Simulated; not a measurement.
**Data sheet: MgSe (DFT)**

MgSe:
Space group Fm-3m (No. 225); a = b = c = 5.472 Å, α = β = γ = 90.00°

```csv
atom,site,symmetry,x,y,z
Se,4a,m-3m,0.0000,0.0000,0.0000
Mg,4b,m-3m,0.5000,0.5000,0.5000
```
(The calculation used a cell of 2 atoms; values per cell refer to that cell.)

Space group Fm-3m (No. 225), rock salt; conventional cell a = b = c = 5.472 Å, α = β = γ = 90.00°.

Method: DFT-r²SCAN with PAW potentials. The cell and atoms are relaxed at this level. Other levels are named where they apply.

### Cell and energy

```
Item                                                           Value
-----------------------------------------------------  -------------
Volume per atom                                             20.48 Å³
Density                                                   4.19 g/cm³
Formation energy from the elements (no fitted shifts)  -1.46 eV/atom
```

### Electronic structure

```
Quantity                                                                                                                   Value
---------------------------------------------------------------------  ---------------------------------------------------------
Band gap                                                                                                      2.48 eV (indirect)
Valence-band maximum                                                                                                        at Γ
Conduction-band minimum                                                                              at X (3 equivalent valleys)
Smallest direct gap on the standard path                                                                                 3.44 eV
Electron effective mass                                                                   0.25, 0.25, 0.48 mₑ (principal values)
Electron effective mass with spin–orbit coupling                                          0.25, 0.25, 0.48 mₑ (principal values)
Hole effective mass, band 1 of 3 at the edge                              0.79 along [100], 12 along [110], 2.1 along [111] (mₑ)
Hole effective mass, band 2 of 3 at the edge                            0.79 along [100], 0.79 along [110], 2.1 along [111] (mₑ)
Hole effective mass, band 3 of 3 at the edge                           0.20 along [100], 0.16 along [110], 0.15 along [111] (mₑ)
Hole effective mass with spin–orbit coupling, band 1 of 2 at the edge    0.77 along [100], 1.5 along [110], 2.1 along [111] (mₑ)
Hole effective mass with spin–orbit coupling, band 2 of 2 at the edge  0.25 along [100], 0.22 along [110], 0.21 along [111] (mₑ)
HSE06 gap on the r²SCAN cell                                                                                             2.66 eV
Gap with spin–orbit coupling                                                                                             2.34 eV
```

### Mechanics

```
Item                                   Value
----------------------------------  --------
Bulk modulus (Birch–Murnaghan fit)  66.2 GPa
Pressure derivative B′                   4.1
```

### Charges

```
Property                      Value
-------------  --------------------
Bader charges  Se -1.69, Mg +1.69 e
```

Measured values beside these (the calculation is for a static lattice, so differences also hold thermal and zero-point effects unless the basis says static lattice):

| quantity | measured | r²SCAN | basis and source |
|---|---|---|---|
| a (Å) | 5.460 | 5.472 | room temperature; as given in M J Lucero, T M Henderson, G E Scuseria, Journal of Physics Condensed Matter (2012), arXiv:1111.4515 |
| ΔH_f (eV/atom) | -1.52 | -1.46 | room temperature; 298 K; as given in Yubo Zhang, Daniil A. Kitchaev, Julia Yang et al., npj Computational Materials (2018), doi:10.1038/s41524-018-0065-z |

The r²SCAN relaxation kept the symmetry of its start. The references are the lowest solids computed at this level, not always the standard phases. Spin–orbit coupling is left out wherever it is not named.

Potentials: the later of the program's two PAW sets.
